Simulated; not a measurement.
With DFT-PBE+D3(BJ) with PAW potentials, SnSe in the orthorhombic phase (Pnma; Sn on 4c, Se on 4c) relaxes to a = 11.512 Å, b = 4.174 Å, c = 4.371 Å. Against the elements it lies at -44 kJ/mol-atom, with no fitted shifts.

It is gapped at this level: 0.43 eV (indirect). Gap from PBE+D3(BJ) with spin–orbit coupling: 0.39 eV. Electrons at the band edge weigh 0.063, 0.13, 3.2 mₑ (principal values). The hole mass is 0.13, 0.24, 0.55 mₑ (principal values).

Measured, for comparison: gap (eV) 0.91 [compiled measured gap; temperature not stated; as given in Manish Kothakonda, Aaron D. Kaplan, Eric B. Isaacs et al., ACS Materials Au (2022), arXiv:2208.02841] against 0.43 (0.39 with spin–orbit coupling). The calculation is for a static lattice.

Symmetry was held in the PBE+D3(BJ) relaxation. The references are the lowest solids computed at this level, not always the standard phases. Scalar-relativistic: spin–orbit coupling is off unless named, which matters more the heavier the elements.

Potentials: the earlier of the program's two PAW sets.
